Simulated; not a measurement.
CdO:
```xyz
2
Lattice="0.0000 2.3841 2.3841 2.3841 0.0000 2.3841 2.3841 2.3841 0.0000" Properties=species:S:1:pos:R:3 pbc="T T T"
Cd     0.0000     0.0000     0.0000
O      2.3841     2.3841     2.3841
```

Relaxed with PBE. Special points in fractions of this cell's reciprocal vectors: Γ (0.000, 0.000, 0.000); X (0.500, 0.000, 0.500); U (0.625, 0.250, 0.625); K (0.375, 0.375, 0.750); L (0.500, 0.500, 0.500); W (0.500, 0.250, 0.750).

**Question.** List the band energies nearest the Fermi level at these points for plane-wave PAW PBE.

**Answer.** In eV from the Fermi level; about four levels below and three above (degenerate sets whole), none deeper than 8.9 eV; … stands for higher levels left out; points with the same levels are listed once.

| k | below | above |
|---|---|---|
| Γ | -1.25 -1.25 -1.25 -0.54 | … |
| X | -5.80 -4.06 -2.16 -2.16 | 3.68 … |
| U | -6.04 -3.23 -2.77 -1.22 | 5.17 … |
| L | -6.18 -6.18 -3.75 -0.05 -0.05 | 4.37 … |
| W | -5.89 -2.84 -2.84 -1.83 | 5.70 … |

Space group Fm-3m (rock salt). The cell was relaxed with PBE under the symmetry of its start. The measured gap is 0.84 eV (lower of two indirect gaps; 0 K or low temperature; 100 K; as given in E. Menéndez-Proupin, G. Gutiérrez, E. Palmero et al., Physical Review B (2004), arXiv:cond-mat/0405700), which this level misses. Spin–orbit coupling is left out wherever it is not named.

Potentials: the earlier of the program's two PAW sets.
